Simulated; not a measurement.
# H₂S + CHO radical: a complex and its separated parts

The complex below is one end of an elementary step. How strongly is it bound against its free parts?

Computed with an electronic-structure code, Gaussian basis. Level: PBE0-D4/def2-TZVP structures, single points in def2-TZVPP, no counterpoise correction.

Levels: SPW92, PBE-D4, BLYP-D4, r2SCAN-D4, B97M-V, PBE0-D4, B3LYP-D4, r2SCAN0-D4, BHLYP-D4, CAM-B3LYP-D4, wB97X-V, wB97M-V, B2PLYP, PBE-QIDH, RPA on PBE, Hartree-Fock, MP2, CCSD, CCSD(T).

Cores are frozen in the correlated methods. Orbitals are unrestricted. B3LYP uses VWN-RPA correlation. B2PLYP carries no dispersion term here.

95 further runs of the same task are left out: 1 that didn't finish, 94 set aside as unsound or not needed.

### Step 1. The system as given

The complex: 6 atoms, charge 0, spin multiplicity 2.

Atoms are counted from 1 here; the program's logs count them from 0.

Bond lengths: H1–S4 1.342 Å, C2–O3 1.171 Å, C2–H5 1.121 Å, S4–H6 1.342 Å. Angles: O3–C2–H5 125.3°, H1–S4–H6 92.3°.

As a file:

```xyz
6
CH3OS
H     1.0097    0.2028    1.6007
C    -0.2901    0.8833   -1.2285
O     0.1753    0.1559   -2.0193
S    -0.0481   -0.6179    1.6875
H    -1.3666    0.8982   -0.9155
H     0.5197   -1.5224    0.8751
```

Its parts: H₂S holds atoms 1, 4, 6; CHO radical holds atoms 2, 3, 5. Each part counts its atoms afresh in its own runs.

### Step 2. Relaxing H₂S alone

Input file relax-a/in.yaml:

```yaml
crystal:
  periodic: [false, false, false]
  atoms:
    - {symbol: H, position_ang: [1.009670, 0.202820, 1.600740]}
    - {symbol: S, position_ang: [-0.048117, -0.617885, 1.687465]}
    - {symbol: H, position_ang: [0.519749, -1.522356, 0.875075]}
basis:
  gaussian: {orbitals: def2-TZVP}
hamiltonian: {xc: pbe0, dispersion: d4}
relax: {f_tol: 0.005, max_steps: 200}
```

The run is started by

```bash
$ dft run in.yaml --threads 2 --pin off --events-out ev --progress --plain --max-ram 4352MiB
```

Standard output, shortened:

```text
Functional definition: PBE0
  name "PBE0"
  cite "Adamo & Barone, J. Chem. Phys. 110, 6158 (1999) doi:10.1063/1.478522"
  cite "Perdew, Burke & Ernzerhof, Phys. Rev. Lett. 77, 3865 (1996) doi:10.1103/PhysRevLett.77.3865"
  parent pbe
[...]
359 factors; their error is unknown
[...]
mean field -10864.45045667 eV, -399.2611900937 hartree, gradient 5.1e-5 eV, S^2 0.000000; 0 other end points of the search recorded, 0 dependent functions left out
[...]
reference -10864.45047319 eV, -399.2611907005 hartree; 9, 9 occupied and 40, 40 virtual orbitals, 359 factors
[...]
359 factors; their error is unknown
mean field -10864.45046232 eV, -399.2611903013 hartree, gradient 3.1e-5 eV, S^2 0.000000; 1 other end points of the search recorded, 0 dependent functions left out
[...]
reference -10864.45047883 eV, -399.2611909080 hartree; 9, 9 occupied and 40, 40 virtual orbitals, 359 factors
Total energy: -10864.46265851 eV, -399.2616385029 hartree
Atom 0 at     1.009586     0.203088     1.600937 Å, force    -0.002318    -0.002107     0.000014 eV/Å
Atom 1 at    -0.047775    -0.617942     1.687254 Å, force     0.004233    -0.001518    -0.003081 eV/Å
Atom 2 at     0.519492    -1.522568     0.875089 Å, force    -0.001915     0.003626     0.003067 eV/Å
Dipole moment:     0.211584    -0.010881    -0.117010 e Å
```

It took 0.6 s on 2 threads of Arm Neoverse V2, shared host.

The steps of the relaxation:

| step | energy from step 1 (eV) | largest force component (eV/Å) |
| --- | --- | --- |
| 1 | 0.0000 | 0.0143 |
| 2 | 0.0000 | 0.0042 |

Close pairs (by a distance rule), those that changed most:

| bond | before (Å) | after (Å) | change (Å) |
| --- | --- | --- | --- |
| S2–H3 | 1.342 | 1.342 | -0.000 |
| H1–S2 | 1.342 | 1.341 | -0.000 |

### Step 3. Relaxing CHO radical alone

Input file relax-b/in.yaml:

```yaml
crystal:
  periodic: [false, false, false]
  atoms:
    - {symbol: C, position_ang: [-0.290112, 0.883315, -1.228483]}
    - {symbol: O, position_ang: [0.175265, 0.155860, -2.019317]}
    - {symbol: H, position_ang: [-1.366556, 0.898245, -0.915480]}
basis:
  gaussian: {orbitals: def2-TZVP}
magnetization: {spin_polarized: true, initial_magnetization: 1}
hamiltonian: {xc: pbe0, dispersion: d4}
relax: {f_tol: 0.005, max_steps: 200}
```

The run is started by

```bash
$ dft run in.yaml --threads 2 --pin off --events-out ev --progress --plain --max-ram 4352MiB
```

Standard output, shortened:

```text
[... 5 set-up lines as earlier in the session ...]
[...]
375 factors; their error is unknown
[...]
mean field -3095.88069103 eV, -113.7715169322 hartree, gradient 8.1e-5 eV, S^2 0.753944; 0 other end points of the search recorded, 0 dependent functions left out
[...]
reference -3095.88130779 eV, -113.7715395974 hartree; 8, 7 occupied and 60, 61 virtual orbitals, 375 factors
Total energy: -3095.89463237 eV, -113.7720292670 hartree
Atom 0 at    -0.286386     0.884959    -1.228025 Å, force    -0.000049    -0.000177    -0.000147 eV/Å
Atom 1 at     0.172246     0.156123    -2.018238 Å, force    -0.000082     0.000164     0.000172 eV/Å
Atom 2 at    -1.367263     0.896338    -0.917017 Å, force     0.000131     0.000012    -0.000025 eV/Å
Dipole moment:    -0.286537     0.085816     0.157726 e Å
```

It took 2.9 s on 2 threads of Arm Neoverse V2, shared host.

Relaxation path:

| step | energy from step 1 (eV) | largest force component (eV/Å) |
| --- | --- | --- |
| 1 | 0.0000 | 0.1989 |
| 2 | -0.0005 | 0.0725 |
| 3 | -0.0006 | 0.0115 |
| 4 | -0.0006 | 0.0054 |
| 5 | -0.0006 | 0.0002 |

Distances of close pairs at the start and the end, largest changes first:

| bond | before (Å) | after (Å) | change (Å) |
| --- | --- | --- | --- |
| C1–H3 | 1.121 | 1.125 | +0.004 |
| C1–O2 | 1.171 | 1.169 | -0.002 |

### Step 4. SPW92/def2-TZVPP

Input file parta/in.yaml:

```yaml
crystal:
  periodic: [false, false, false]
  atoms:
    - {symbol: H, position_ang: [1.009586, 0.203088, 1.600937]}
    - {symbol: S, position_ang: [-0.047775, -0.617942, 1.687254]}
    - {symbol: H, position_ang: [0.519492, -1.522568, 0.875089]}
basis:
  gaussian: {orbitals: def2-TZVPP}
hamiltonian: {xc: lda}
```

Input file partb/in.yaml:

```yaml
crystal:
  periodic: [false, false, false]
  atoms:
    - {symbol: C, position_ang: [-0.286386, 0.884959, -1.228025]}
    - {symbol: O, position_ang: [0.172246, 0.156123, -2.018238]}
    - {symbol: H, position_ang: [-1.367263, 0.896338, -0.917017]}
basis:
  gaussian: {orbitals: def2-TZVPP}
magnetization: {spin_polarized: true, initial_magnetization: 1}
hamiltonian: {xc: lda}
```

Each run has its own folder and the same command.

The run is started by

```bash
$ dft run in.yaml --threads 2 --pin off --events-out ev --progress --plain --max-ram 4352MiB
```

Log of parta, shortened:

```text
Functional definition: SPW92
  name "SPW92"
  cite "Dirac, Proc. Camb. Phil. Soc. 26, 376 (1930) doi:10.1017/S0305004100016108"
  cite "Slater, Phys. Rev. 81, 385 (1951) doi:10.1103/PhysRev.81.385"
  cite "Perdew & Wang, Phys. Rev. B 45, 13244 (1992) doi:10.1103/PhysRevB.45.13244"
[...]
402 factors; their error is unknown
[...]
mean field -10830.30353794 eV, -398.0063139760 hartree, gradient 4.8e-5 eV, S^2 0.000000; 0 other end points of the search recorded, 0 dependent functions left out
reference -10830.30355879 eV, -398.0063147420 hartree; 9, 9 occupied and 61, 61 virtual orbitals, 402 factors
Total energy: -10830.30355879 eV, -398.0063147420 hartree
```

Log of partb, shortened:

```text
[... 5 set-up lines as earlier in the session ...]
[...]
390 factors; their error is unknown
[...]
mean field -3074.81073439 eV, -112.9972103073 hartree, gradient 4.5e-5 eV, S^2 0.751270; 0 other end points of the search recorded, 0 dependent functions left out
reference -3074.81075751 eV, -112.9972111571 hartree; 8, 7 occupied and 68, 69 virtual orbitals, 390 factors
Total energy: -3074.81075751 eV, -112.9972111571 hartree
```

They took 0.2 s (parta), 0.3 s (partb) on 2 threads of Arm Neoverse V2, shared host.

### Step 5. PBE-D4/def2-TZVPP

The same edit goes into each in.yaml of step 4 (parta, partb):

```diff
-hamiltonian: {xc: lda}
+hamiltonian: {xc: pbe, dispersion: d4}
```

The same command starts each run, in its folder.

The run is started by

```bash
$ dft run in.yaml --threads 2 --pin off --events-out ev --progress --plain --max-ram 4352MiB
```

Log of parta, shortened:

```text
Functional definition: PBE
  name "PBE"
[... 2 set-up lines as earlier in the session ...]
[...]
402 factors; their error is unknown
[...]
mean field -10863.54276973 eV, -399.2278332138 hartree, gradient 7.3e-5 eV, S^2 0.000000; 0 other end points of the search recorded, 0 dependent functions left out
reference -10863.54279198 eV, -399.2278340315 hartree; 9, 9 occupied and 61, 61 virtual orbitals, 402 factors
Total energy: -10863.55782895 eV, -399.2283866299 hartree
```

Output in partb, shortened:

```text
[... 4 set-up lines as earlier in the session ...]
[...]
390 factors; their error is unknown
[...]
mean field -3095.98645463 eV, -113.7754036728 hartree, gradient 4.9e-5 eV, S^2 0.752292; 0 other end points of the search recorded, 0 dependent functions left out
reference -3095.98648075 eV, -113.7754046324 hartree; 8, 7 occupied and 68, 69 virtual orbitals, 390 factors
Total energy: -3096.00295522 eV, -113.7760100581 hartree
```

They took 0.25 s (parta), 0.5 s (partb) on 2 threads of Arm Neoverse V2, shared host.

### Step 6. BLYP-D4/def2-TZVPP

Each input of step 5 (parta, partb) changes in the same lines:

```diff
-hamiltonian: {xc: pbe, dispersion: d4}
+hamiltonian: {xc: {name: BLYP}, dispersion: d4}
```

Each run has its own folder and the same command.

The run is started by

```bash
$ dft run in.yaml --threads 2 --pin off --events-out ev --progress --plain --max-ram 4352MiB
```

Log of parta, shortened:

```text
Functional definition: BLYP
  name "BLYP"
  cite "Becke, Phys. Rev. A 38, 3098 (1988) doi:10.1103/PhysRevA.38.3098"
  cite "Lee, Yang & Parr, Phys. Rev. B 37, 785 (1988) doi:10.1103/PhysRevB.37.785"
[...]
402 factors; their error is unknown
[...]
mean field -10868.21014057 eV, -399.3993559283 hartree, gradient 3.9e-5 eV, S^2 0.000000; 0 other end points of the search recorded, 0 dependent functions left out
reference -10868.21035444 eV, -399.3993637881 hartree; 9, 9 occupied and 61, 61 virtual orbitals, 402 factors
Total energy: -10868.24604692 eV, -399.4006754625 hartree
```

Log of partb, shortened:

```text
[... 4 set-up lines as earlier in the session ...]
[...]
390 factors; their error is unknown
[...]
mean field -3099.00805175 eV, -113.8864453188 hartree, gradient 2.9e-5 eV, S^2 0.752257; 0 other end points of the search recorded, 0 dependent functions left out
reference -3099.00828182 eV, -113.8864537735 hartree; 8, 7 occupied and 68, 69 virtual orbitals, 390 factors
Total energy: -3099.04749694 eV, -113.8878949025 hartree
```

They took 0.25 s (parta), 0.5 s (partb) on 2 threads of Arm Neoverse V2, shared host.

### Step 7. r2SCAN-D4/def2-TZVPP

Each input of step 6 (parta, partb) changes in the same lines:

```diff
-hamiltonian: {xc: {name: BLYP}, dispersion: d4}
+hamiltonian: {xc: r2scan, dispersion: d4}
```

Each run has its own folder and the same command.

The run is started by

```bash
$ dft run in.yaml --threads 2 --pin off --events-out ev --progress --plain --max-ram 4352MiB
```

parta printed, shortened:

```text
Functional definition: r2SCAN
  name "r2SCAN"
  cite "Furness, Kaplan, Ning, Perdew & Sun, J. Phys. Chem. Lett. 11, 8208 (2020) doi:10.1021/acs.jpclett.0c02405"
  cite "Furness, Kaplan, Ning, Perdew & Sun, J. Phys. Chem. Lett. 11, 9248 (2020) doi:10.1021/acs.jpclett.0c03077"
  parent r2scan
[...]
402 factors; their error is unknown
[...]
mean field -10867.52470442 eV, -399.3741666147 hartree, gradient 4.5e-5 eV, S^2 0.000000; 0 other end points of the search recorded, 0 dependent functions left out
reference -10867.52471112 eV, -399.3741668607 hartree; 9, 9 occupied and 61, 61 virtual orbitals, 402 factors
Total energy: -10867.52805944 eV, -399.3742899093 hartree
```

partb printed, shortened:

```text
[... 5 set-up lines as earlier in the session ...]
[...]
390 factors; their error is unknown
[...]
mean field -3097.78398794 eV, -113.8414618033 hartree, gradient 5.0e-5 eV, S^2 0.754556; 0 other end points of the search recorded, 0 dependent functions left out
reference -3097.78399601 eV, -113.8414621000 hartree; 8, 7 occupied and 68, 69 virtual orbitals, 390 factors
Total energy: -3097.78772784 eV, -113.8415992421 hartree
```

Times: 0.65 s (parta), 1.1 s (partb) on 2 threads of Arm Neoverse V2, shared host.

### Step 8. B97M-V/def2-TZVPP

Each input of step 7 (parta, partb) changes in the same lines:

```diff
-hamiltonian: {xc: r2scan, dispersion: d4}
+hamiltonian: {xc: {name: B97M-V}}
```

One command serves all of them, each in its own folder.

The run is started by

```bash
$ dft run in.yaml --threads 2 --pin off --events-out ev --progress --plain --max-ram 4352MiB
```

Output in parta, shortened:

```text
Functional definition: B97M-V
  name "B97M-V"
  cite "Mardirossian & Head-Gordon, J. Chem. Phys. 142, 074111 (2015) doi:10.1063/1.4907719"
  cite "Becke, J. Chem. Phys. 107, 8554 (1997) doi:10.1063/1.475007"
  cite "Vydrov & Van Voorhis, J. Chem. Phys. 133, 244103 (2010) doi:10.1063/1.3521275"
  # Of w^i u^j: cxij and so on, Table III.
[...]
  gx(w, u) = cx00 + cx01*u + cx02*u^2 + (cx10 + cx11*u)*w
[...]
  gos(w, u) = cos00 + cos01*u + cos03*u^3 + cos10*w + cos32*w^3*u^2
[...]
      + integral(e_c_pw_mod_opposite_spin*gos(b97_w_opposite, b97_u_opposite)) + vv10(b, c)
402 factors; their error is unknown
[...]
mean field -10865.55697654 eV, -399.3018539487 hartree, gradient 3.8e-5 eV, S^2 0.000000; 0 other end points of the search recorded, 0 dependent functions left out
reference -10865.55701119 eV, -399.3018552221 hartree; 9, 9 occupied and 61, 61 virtual orbitals, 402 factors
Total energy: -10865.55701119 eV, -399.3018552221 hartree
```

Output in partb, shortened:

```text
[... 5 set-up lines as earlier in the session ...]
  # Of w^i u^j: cxij and so on, Table III.
[...]
  gx(w, u) = cx00 + cx01*u + cx02*u^2 + (cx10 + cx11*u)*w
[...]
  gos(w, u) = cos00 + cos01*u + cos03*u^3 + cos10*w + cos32*w^3*u^2
[...]
      + integral(e_c_pw_mod_opposite_spin*gos(b97_w_opposite, b97_u_opposite)) + vv10(b, c)
390 factors; their error is unknown
[...]
mean field -3098.70824632 eV, -113.8754276724 hartree, gradient 4.2e-5 eV, S^2 0.753478; 0 other end points of the search recorded, 0 dependent functions left out
reference -3098.70828188 eV, -113.8754289792 hartree; 8, 7 occupied and 68, 69 virtual orbitals, 390 factors
Total energy: -3098.70828188 eV, -113.8754289792 hartree
```

Times: 1 s (parta), 1.6 s (partb) on 2 threads of Arm Neoverse V2, shared host.

### Step 9. PBE0-D4/def2-TZVPP

The same edit goes into each in.yaml of step 8 (parta, partb):

```diff
-hamiltonian: {xc: {name: B97M-V}}
+hamiltonian: {xc: pbe0, dispersion: d4}
+output: {orbitals: {seedname: orbitals}}
```

Each run has its own folder and the same command.

The run is started by

```bash
$ dft run in.yaml --threads 2 --pin off --events-out ev --progress --plain --max-ram 4352MiB
```

parta printed, shortened:

```text
[... 5 set-up lines as earlier in the session ...]
[...]
433 factors; their error is unknown
[...]
mean field -10864.48422668 eV, -399.2624311184 hartree, gradient 5.9e-6 eV, S^2 0.000000; 0 other end points of the search recorded, 0 dependent functions left out
reference -10864.48424329 eV, -399.2624317292 hartree; 9, 9 occupied and 61, 61 virtual orbitals, 433 factors
Total energy: -10864.49642297 eV, -399.2628793240 hartree
```

Output in partb, shortened:

```text
[... 5 set-up lines as earlier in the session ...]
[...]
390 factors; their error is unknown
[...]
mean field -3095.89101104 eV, -113.7718961853 hartree, gradient 5.5e-5 eV, S^2 0.754025; 0 other end points of the search recorded, 0 dependent functions left out
reference -3095.89103065 eV, -113.7718969059 hartree; 8, 7 occupied and 68, 69 virtual orbitals, 390 factors
Total energy: -3095.90435523 eV, -113.7723865755 hartree
```

They took 0.3 s (parta), 0.45 s (partb) on 2 threads of Arm Neoverse V2, shared host.

### Step 10. B3LYP-D4/def2-TZVPP

Each input of step 9 (parta, partb) changes in the same lines:

```diff
-hamiltonian: {xc: pbe0, dispersion: d4}
-output: {orbitals: {seedname: orbitals}}
+hamiltonian: {xc: {name: B3LYP}, dispersion: d4}
```

The same command starts each run, in its folder.

The run is started by

```bash
$ dft run in.yaml --threads 2 --pin off --events-out ev --progress --plain --max-ram 4352MiB
```

Output in parta, shortened:

```text
Functional definition: B3LYP
  name "B3LYP"
  cite "Stephens, Devlin, Chabalowski & Frisch, J. Phys. Chem. 98, 11623 (1994) doi:10.1021/j100096a001"
[... 2 set-up lines as earlier in the session ...]
  cite "Vosko, Wilk & Nusair, Can. J. Phys. 58, 1200 (1980) doi:10.1139/p80-159"
[...]
414 factors; their error is unknown
[...]
mean field -10868.95566138 eV, -399.4267533130 hartree, gradient 9.4e-6 eV, S^2 0.000000; 0 other end points of the search recorded, 0 dependent functions left out
reference -10868.95581911 eV, -399.4267591095 hartree; 9, 9 occupied and 61, 61 virtual orbitals, 414 factors
Total energy: -10868.98025461 eV, -399.4276570976 hartree
```

partb printed, shortened:

```text
[... 6 set-up lines as earlier in the session ...]
[...]
390 factors; their error is unknown
[...]
mean field -3099.49980133 eV, -113.9045167823 hartree, gradient 1.0e-5 eV, S^2 0.753431; 0 other end points of the search recorded, 0 dependent functions left out
reference -3099.49997301 eV, -113.9045230914 hartree; 8, 7 occupied and 68, 69 virtual orbitals, 390 factors
Total energy: -3099.52661742 eV, -113.9055022556 hartree
```

Times: 0.3 s (parta), 0.5 s (partb) on 2 threads of Arm Neoverse V2, shared host.

### Step 11. r2SCAN0-D4/def2-TZVPP

Each input of step 10 (parta, partb) changes in the same lines:

```diff
-hamiltonian: {xc: {name: B3LYP}, dispersion: d4}
+hamiltonian: {xc: {name: r2SCAN0}, dispersion: d4}
```

Each run has its own folder and the same command.

The run is started by

```bash
$ dft run in.yaml --threads 2 --pin off --events-out ev --progress --plain --max-ram 4352MiB
```

Output in parta, shortened:

```text
Functional definition: r2SCAN0
  name "r2SCAN0"
  cite "Bursch, Neugebauer, Ehlert & Grimme, J. Chem. Phys. 156, 134105 (2022) doi:10.1063/5.0086040"
[... 3 set-up lines as earlier in the session ...]
[...]
433 factors; their error is unknown
[...]
mean field -10867.41039278 eV, -399.3699657393 hartree, gradient 1.2e-5 eV, S^2 0.000000; 0 other end points of the search recorded, 0 dependent functions left out
reference -10867.41039812 eV, -399.3699659356 hartree; 9, 9 occupied and 61, 61 virtual orbitals, 433 factors
Total energy: -10867.41425623 eV, -399.3701077186 hartree
```

partb printed, shortened:

```text
[... 6 set-up lines as earlier in the session ...]
[...]
390 factors; their error is unknown
[...]
mean field -3097.25350466 eV, -113.8219669024 hartree, gradient 8.5e-5 eV, S^2 0.756109; 0 other end points of the search recorded, 0 dependent functions left out
reference -3097.25351098 eV, -113.8219671348 hartree; 8, 7 occupied and 68, 69 virtual orbitals, 390 factors
Total energy: -3097.25777323 eV, -113.8221237695 hartree
```

Times: 0.65 s (parta), 1 s (partb) on 2 threads of Arm Neoverse V2, shared host.

### Step 12. BHLYP-D4/def2-TZVPP

The same edit goes into each in.yaml of step 11 (parta, partb):

```diff
-hamiltonian: {xc: {name: r2SCAN0}, dispersion: d4}
+hamiltonian: {xc: {name: BHLYP}, dispersion: d4}
```

One command serves all of them, each in its own folder.

The run is started by

```bash
$ dft run in.yaml --threads 2 --pin off --events-out ev --progress --plain --max-ram 4352MiB
```

Output in parta, shortened:

```text
Functional definition: BHLYP
  name "BHLYP"
  cite "Becke, J. Chem. Phys. 98, 1372 (1993) doi:10.1063/1.464304"
[... 2 set-up lines as earlier in the session ...]
[...]
453 factors; their error is unknown
[...]
mean field -10868.25153060 eV, -399.4008769842 hartree, gradient 1.3e-5 eV, S^2 0.000000; 0 other end points of the search recorded, 0 dependent functions left out
reference -10868.25163731 eV, -399.4008809056 hartree; 9, 9 occupied and 61, 61 virtual orbitals, 453 factors
Total energy: -10868.26796467 eV, -399.4014809251 hartree
```

Output in partb, shortened:

```text
[... 5 set-up lines as earlier in the session ...]
[...]
457 factors; their error is unknown
[...]
mean field -3097.74614439 eV, -113.8400710785 hartree, gradient 2.3e-5 eV, S^2 0.756328; 0 other end points of the search recorded, 0 dependent functions left out
reference -3097.74625995 eV, -113.8400753254 hartree; 8, 7 occupied and 68, 69 virtual orbitals, 457 factors
Total energy: -3097.76362590 eV, -113.8407135122 hartree
```

Wall times: 0.3 s (parta), 0.55 s (partb) on 2 threads of Arm Neoverse V2, shared host.

### Step 13. CAM-B3LYP-D4/def2-TZVPP

The same edit goes into each in.yaml of step 12 (parta, partb):

```diff
-hamiltonian: {xc: {name: BHLYP}, dispersion: d4}
+hamiltonian: {xc: {name: CAM-B3LYP}, dispersion: d4}
```

One command serves all of them, each in its own folder.

The run is started by

```bash
$ dft run in.yaml --threads 2 --pin off --events-out ev --progress --plain --max-ram 4352MiB
```

Output in parta, shortened:

```text
Functional definition: CAM-B3LYP
  name "CAM-B3LYP"
  cite "Yanai, Tew & Handy, Chem. Phys. Lett. 393, 51 (2004) doi:10.1016/j.cplett.2004.06.011"
  cite "Iikura, Tsuneda, Yanai & Hirao, J. Chem. Phys. 115, 3540 (2001) doi:10.1063/1.1383587"
[... 2 set-up lines as earlier in the session ...]
[...]
  # Exact exchange under (alpha + beta erf(omega r))/r, Becke's under what is left of 1/r.
[...]
414 factors; their error is unknown
87 factors; integrals over basis functions are off by at most 9.9e-5 eV
[...]
mean field -10868.61805854 eV, -399.4143466375 hartree, gradient 1.9e-5 eV, S^2 0.000000; 0 other end points of the search recorded, 0 dependent functions left out
reference -10868.61813563 eV, -399.4143494704 hartree; 9, 9 occupied and 61, 61 virtual orbitals, 414 factors
Total energy: -10868.63009106 eV, -399.4147888244 hartree
```

Log of partb, shortened:

```text
[... 6 set-up lines as earlier in the session ...]
[...]
  # Exact exchange under (alpha + beta erf(omega r))/r, Becke's under what is left of 1/r.
[...]
390 factors; their error is unknown
90 factors; integrals over basis functions are off by at most 1.9e-5 eV
[...]
mean field -3098.20583946 eV, -113.8569645606 hartree, gradient 4.6e-5 eV, S^2 0.753832; 0 other end points of the search recorded, 0 dependent functions left out
reference -3098.20592321 eV, -113.8569676384 hartree; 8, 7 occupied and 68, 69 virtual orbitals, 390 factors
Total energy: -3098.21893907 eV, -113.8574459625 hartree
```

Wall times: 0.35 s (parta), 0.55 s (partb) on 2 threads of Arm Neoverse V2, shared host.

(Part 1 of 2 ends here.)
